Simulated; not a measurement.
System: LiF, charge 0, singlet. LiF (SMILES [Li][F]).
B3LYP-D3(BJ)/def2-TZVP minimum from the program:
```xyz
2

Li     0.0000     0.0000    -1.1712
F      0.0000     0.0000     0.3904
```
Charge 0, spin multiplicity 1.

Quantity: enthalpy of formation at 298 K (by atomisation, with harmonic B3LYP-D3(BJ) thermal terms and the atoms' measured values of the G2/97 table; no spin-orbit terms), in kcal/mol. UHF or UKS for unpaired electrons; spin-orbit terms are left out. Cores are frozen in correlated methods. No relativity. CBS(X,Y): correlation extrapolated as X^-3, Hartree-Fock from the larger set. A bracket is a step between two methods taken in the basis named. Double hybrids freeze cores in their MP2 part. Full CI freezes restricted core orbitals, also for open shells; the composite that ends in it estimates full CI at the basis-set limit. For partners of very few electrons the exact lower level stands in for a higher one.

Measured: -80.1 kcal/mol, -335.1 kJ/mol (G2/97 table in ASE (Curtiss et al.)); atomic spin-orbit terms, which the calculations lack, would raise the computed values.

Problem. How far off this value is PBE/def2-TZVPD, in which direction, and which of these levels come nearer: B3LYP/def2-TZVPD, wB97M-V/def2-TZVPD, B2PLYP/def2-TZVPD, CCSD(T)/CBS(def2-TZVPP,def2-QZVPP)?

Solution. PBE gives -80.2 kcal/mol, 0.1 kcal/mol below it. Errors of the others: B3LYP/def2-TZVPD 1.8; wB97M-V/def2-TZVPD 0.1; B2PLYP/def2-TZVPD 1.6; CCSD(T)/CBS(def2-TZVPP,def2-QZVPP) -0.3; CCSD(T)/CBS(def2-TZVPP,def2-QZVPP) + [CCSDT(Q) - CCSD(T)]/def2-QZVPP + [FCI - CCSDT(Q)]/def2-SVP -0.3 kcal/mol. Nearer than PBE as computed: none, but wB97M-V ties with it at this rounding. PBE, wB97M-V and CCSD(T) can't be ranked by these errors: the missing spin-orbit term of the fluorine atom is as large as the gaps between them, and would raise all the values. B3LYP and B2PLYP are clearly further off.
